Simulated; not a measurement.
**B2H2 (singlet): correlated methods under varied settings at distance B1–H3 = 0.973 Å**

Aim: run B2H2 (singlet) at one geometry under a spread of methods and options, and see what each costs and gives.

Program: an electronic-structure code, Gaussian basis. Level of theory: the settings change from run to run. These are calculated values, not measurements.

18 further runs of the same task are left out: 17 that didn't finish, 1 set aside as unsound or not needed.

## (1) The geometry

The geometry derives from a PBE0/def2-TZVP stationary point (not a proven minimum). One bond is set to the value named and the two fragments are kept rigid.

4 atoms, charge 0, spin multiplicity 1.

Atoms are counted from 1 here; the program's logs count them from 0.

Bond lengths: B1–B2 1.762 Å, B1–H3 0.973 Å, B1–H4 1.199 Å. Angles: B2–B1–H3 121.3°, B2–B1–H4 121.3°, H3–B1–H4 117.3°.

## (2) CCSDT(Q)/B on RHF/6-31G

Contents of in.yaml:

```yaml
crystal:
  periodic: [false, false, false]
  atoms:
    - {symbol: B, position_ang: [0.000000, 0.008227, 0.757911]}
    - {symbol: B, position_ang: [0.000000, 0.008227, -1.004553]}
    - {symbol: H, position_ang: [0.000000, 0.839268, 1.263974]}
    - {symbol: H, position_ang: [0.000000, -1.015758, 1.381467]}
basis:
  gaussian: {orbitals: 6-31G}
magnetization: {spin_polarized: false}
correlation: {method: ccsdt_q_b, electrons: all}
output: {forces: true}
```

Run with:

```console
$ dft run in.yaml --threads 1 --pin off --events-out ev --progress --plain --max-ram 2393MiB
```

Standard output, cut to the lines that bear on the results:

```text
Functional definition: HF
  name "HF"
  cite "Fock, Z. Phys. 61, 126 (1930) doi:10.1007/BF01340294"
  parent pbe
[...]
501 factors; integrals over basis functions are off by at most 1.7e-7 eV
[...]
mean field -1368.66340607 eV, -50.2974524598 hartree, gradient 4.5e-6 eV, S^2 0.000000; 5 other end points of the search recorded, 0 dependent functions left out; unrestricted orbitals would lower it
determinant -1368.66340607 eV, -50.2974524598 hartree, with singles and doubles -1371.82158588 eV, -50.4135134272 hartree
determinant -1365.96632616 eV, -50.1983366010 hartree, with singles and doubles -1369.80349700 eV, -50.3393500285 hartree
reference -1368.66340607 eV, -50.2974524598 hartree; 6, 6 occupied and 16, 16 virtual orbitals, 501 factors
second order -2.24566840 eV of doubles, -0.00000000 eV of singles
cycle   1  -2.79800433 eV  change   -5.5e-1 eV  update   7.6e-2
[...]
cycle  20  -3.23865055 eV  change   -1.9e-7 eV  update   6.8e-7
perturbative correction -0.00401762 eV, -0.0001476449 hartree
[...]
Total energy: -1371.90607424 eV, -50.4166183170 hartree
Atom 0 at     0.000000     0.008227     0.757911 Å, force     0.000000    -8.402208    -4.933679 eV/Å
Atom 1 at     0.000000     0.008227    -1.004553 Å, force     0.000000    -0.086938    -0.521254 eV/Å
Atom 2 at     0.000000     0.839268     1.263974 Å, force    -0.000000     8.773860     5.391616 eV/Å
Atom 3 at     0.000000    -1.015758     1.381467 Å, force     0.000000    -0.284713     0.063318 eV/Å
Dipole moment:     0.000000     0.038847     0.338936 e Å
```

Run time: 18 s. Hardware: 1 thread of Arm Neoverse N1, shared host.

From the report: correlation -3.2427 eV; T1 0.009; largest double amplitude 0.14.

## (3) BCCD on RHF/def2-mTZVP

in.yaml, as its differences from that of step 2:

```diff
@@ -8,5 +8,7 @@
 basis:
-  gaussian: {orbitals: 6-31G}
+  gaussian: {orbitals: def2-mTZVP}
 magnetization: {spin_polarized: false}
-correlation: {method: ccsdt_q_b, electrons: all}
+correlation: {method: bccd, electrons: valence}
+accuracy: high
+scf: {lower_state_search: light}
 output: {forces: true}
```

Launched as before.

Standard output, cut to the lines that bear on the results:

```text
Functional definition: HF
  name "HF"
  cite "Fock, Z. Phys. 61, 126 (1930) doi:10.1007/BF01340294"
  parent pbe
[...]
881 factors; integrals over basis functions are off by at most 3.5e-9 eV
[...]
mean field -1369.59638421 eV, -50.3317387740 hartree, gradient 3.1e-8 eV, S^2 0.000000; 4 other end points of the search recorded, 0 dependent functions left out; unrestricted orbitals would lower it
[...]
determinant -1369.59638421 eV, -50.3317387740 hartree, with singles and doubles -1373.91717218 eV, -50.4905248033 hartree
determinant -1366.76192455 eV, -50.2275743025 hartree, with singles and doubles -1371.63552033 eV, -50.4066756442 hartree
2 core orbitals not correlated: weight in the atoms' cores, before any rotation towards them, 1.000 or more for the frozen orbitals, at most 0.000 for the correlated occupied ones
reference -1369.59638421 eV, -50.3317387740 hartree; 4, 4 occupied and 38, 38 virtual orbitals, 881 factors
second order -3.29840831 eV of doubles, -0.00000000 eV of singles
cycle   1  -4.26408831 eV  change   -1.1e-1 eV  update   2.4e-2
[...]
cycle  28  -4.28135001 eV  change  -2.5e-10 eV  update  6.0e-10
[...]
Total energy: -1373.87773422 eV, -50.4890754847 hartree
Atom 0 at     0.000000     0.008227     0.757911 Å, force    -0.000000    -8.027822    -4.970662 eV/Å
Atom 1 at     0.000000     0.008227    -1.004553 Å, force     0.000000    -0.078719     0.198645 eV/Å
Atom 2 at     0.000000     0.839268     1.263974 Å, force     0.000000     8.075214     4.922473 eV/Å
Atom 3 at     0.000000    -1.015758     1.381467 Å, force     0.000000     0.031327    -0.150456 eV/Å
Dipole moment:    -0.000000     0.034307     0.417190 e Å
```

It took 7.5 s on 1 thread of Arm Neoverse N1, shared host.

From the report: correlation -4.2814 eV; largest double amplitude 0.09.

## (4) CCSD(T)/6-31++G**

in.yaml, as its differences from that of step 3:

```diff
@@ -8,7 +8,7 @@
 basis:
-  gaussian: {orbitals: def2-mTZVP}
+  gaussian: {orbitals: "6-31++G**"}
 magnetization: {spin_polarized: false}
-correlation: {method: bccd, electrons: valence}
-accuracy: high
-scf: {lower_state_search: light}
+hamiltonian: {xc: {name: PBE}}
+correlation: {method: ccsd_t, electrons: valence, diis_vectors: 1}
+scf: {lower_state_search: off}
 output: {forces: true}
```

Launched as before.

Standard output, cut to the lines that bear on the results:

```text
Functional definition: PBE
  name "PBE"
  cite "Perdew, Burke & Ernzerhof, Phys. Rev. Lett. 77, 3865 (1996) doi:10.1103/PhysRevLett.77.3865"
  parent pbe
[...]
443 factors; integrals over basis functions are off by at most 1.1e-3 eV
[...]
mean field -1375.86559364 eV, -50.5621279712 hartree, gradient 2.0e-6 eV, S^2 0.000000; 0 other end points of the search recorded, 0 dependent functions left out; unrestricted orbitals would lower it
2 core orbitals not correlated: weight in the atoms' cores, before any rotation towards them, 1.000 or more for the frozen orbitals, at most 0.000 for the correlated occupied ones
reference -1369.02340615 eV, -50.3106822187 hartree; 4, 4 occupied and 44, 44 virtual orbitals, 443 factors
second order -3.82265853 eV of doubles, -0.18496734 eV of singles
cycle   1  -4.61691209 eV  change   -6.1e-1 eV  update   6.9e-2
[...]
cycle  40  -4.95959585 eV  change   -8.9e-8 eV  update   2.5e-7
perturbative correction -0.12063302 eV, -0.0044331816 hartree
[...]
Total energy: -1374.10363502 eV, -50.4973771862 hartree
Atom 0 at     0.000000     0.008227     0.757911 Å, force    -0.000000    -8.258258    -4.940414 eV/Å
Atom 1 at     0.000000     0.008227    -1.004553 Å, force     0.000000    -0.084040     0.017916 eV/Å
Atom 2 at     0.000000     0.839268     1.263974 Å, force     0.000000     8.313400     5.074757 eV/Å
Atom 3 at     0.000000    -1.015758     1.381467 Å, force     0.000000     0.028898    -0.152259 eV/Å
Dipole moment:    -0.000000     0.038100     0.401158 e Å
Checks for a lower state left out: starts, cluster_reference, orbital_swaps, neighbouring_geometries, increment
```

Run time: 4.6 s. Hardware: 1 thread of Arm Neoverse N1, shared host.

From the report: correlation -5.0802 eV; T1 0.022; largest double amplitude 0.08. The orbitals are Kohn-Sham ones, so correlation energy and T1 don't compare with those on Hartree-Fock orbitals.

## (5) CCSD on RHF/x2c-TZVPPall

in.yaml, as its differences from that of step 4:

```diff
@@ -8,7 +8,4 @@
 basis:
-  gaussian: {orbitals: "6-31++G**"}
+  gaussian: {orbitals: x2c-TZVPPall}
 magnetization: {spin_polarized: false}
-hamiltonian: {xc: {name: PBE}}
-correlation: {method: ccsd_t, electrons: valence, diis_vectors: 1}
-scf: {lower_state_search: off}
-output: {forces: true}
+correlation: {method: ccsd, electrons: outside_noble_gas}
```

Launched as before.

Standard output, cut to the lines that bear on the results:

```text
Functional definition: HF
  name "HF"
  cite "Fock, Z. Phys. 61, 126 (1930) doi:10.1007/BF01340294"
  parent pbe
[...]
533 factors; integrals over basis functions are off by at most 1.0e-3 eV
[...]
mean field -1370.07771284 eV, -50.3494272749 hartree, gradient 1.8e-6 eV, S^2 0.000000; 4 other end points of the search recorded, 0 dependent functions left out; unrestricted orbitals would lower it
determinant -1370.07771284 eV, -50.3494272749 hartree, with singles and doubles -1375.64559821 eV, -50.5540432883 hartree
determinant -1367.28579966 eV, -50.2468263579 hartree, with singles and doubles -1373.54522661 eV, -50.4768560556 hartree
2 core orbitals not correlated: weight in the atoms' cores, before any rotation towards them, 1.000 or more for the frozen orbitals, at most 0.000 for the correlated occupied ones
reference -1370.07771284 eV, -50.3494272749 hartree; 4, 4 occupied and 84, 84 virtual orbitals, 533 factors
second order -4.36226350 eV of doubles, -0.00000000 eV of singles
cycle   1  -5.40678536 eV  change   -3.4e-1 eV  update   2.5e-2
[...]
cycle  11  -5.42403396 eV  change   -2.2e-6 eV  update   5.6e-6
Total energy: -1375.50174680 eV, -50.5487568462 hartree
Relativity: scalar
```

It took 3.7 s on 1 thread of Arm Neoverse N1, shared host.

From the report: correlation -5.4240 eV; T1 0.013; largest double amplitude 0.09.

## (6) BCCD/def2-TZVP

in.yaml, as its differences from that of step 5:

```diff
@@ -8,4 +8,6 @@
 basis:
-  gaussian: {orbitals: x2c-TZVPPall}
+  gaussian: {orbitals: def2-TZVP}
 magnetization: {spin_polarized: false}
-correlation: {method: ccsd, electrons: outside_noble_gas}
+hamiltonian: {xc: {name: r2SCAN}}
+correlation: {method: bccd, electrons: outside_noble_gas, diis_vectors: 1}
+scf: {omitted_lower_state_checks: [cluster_reference]}
```

The command is unchanged.

Standard output, cut to the lines that bear on the results:

```text
Functional definition: r2SCAN
  name "r2SCAN"
  cite "Furness, Kaplan, Ning, Perdew & Sun, J. Phys. Chem. Lett. 11, 8208 (2020) doi:10.1021/acs.jpclett.0c02405"
  cite "Furness, Kaplan, Ning, Perdew & Sun, J. Phys. Chem. Lett. 11, 9248 (2020) doi:10.1021/acs.jpclett.0c03077"
  parent r2scan
[...]
488 factors; integrals over basis functions are off by at most 1.1e-3 eV
[...]
mean field -1377.57226620 eV, -50.6248470310 hartree, gradient 3.3e-7 eV, S^2 0.000000; 5 other end points of the search recorded, 0 dependent functions left out; unrestricted orbitals would lower it
2 core orbitals not correlated: weight in the atoms' cores, before any rotation towards them, 1.000 or more for the frozen orbitals, at most 0.000 for the correlated occupied ones
reference -1369.47652755 eV, -50.3273341228 hartree; 4, 4 occupied and 68, 68 virtual orbitals, 488 factors
second order -4.35387550 eV of doubles, -0.13765564 eV of singles
cycle   1  -5.13547499 eV  change   -6.4e-1 eV  update   7.0e-2
[...]
cycle  25  -5.49039769 eV  change   -1.6e-6 eV  update   4.7e-6
Total energy: -1374.96692524 eV, -50.5291025165 hartree
Checks for a lower state left out: cluster_reference
```

Wall time 12 s (1 thread of Arm Neoverse N1, shared host).

From the report: correlation -5.4904 eV; largest double amplitude 0.09.

## (7) The runs in one table

```
                              level         correlated  functions  energy (eV)   time
            CCSDT(Q)/B on RHF/6-31G                all         22   -1371.9061   18 s
             BCCD on RHF/def2-mTZVP            valence         44   -1373.8777  7.5 s
CCSD(T)/6-31++G** (on PBE orbitals)            valence         50   -1374.1036  4.6 s
           CCSD on RHF/x2c-TZVPPall  outside noble gas         90   -1375.5017  3.7 s
BCCD/def2-TZVP (on r2SCAN orbitals)  outside noble gas         74   -1374.9669   12 s
```

## (8) Outcome

```
quantity                            value
    runs                                5
quickest  CCSD on RHF/x2c-TZVPPall, 3.7 s
 slowest    CCSDT(Q)/B on RHF/6-31G, 18 s
```

**Reading.** Total energies in different bases, with other cores or another treatment of relativity can't be set against each other. CCSDT(Q)/B on RHF/6-31G took 5 times as long as CCSD on RHF/x2c-TZVPPall; the jobs differ in more than the method.
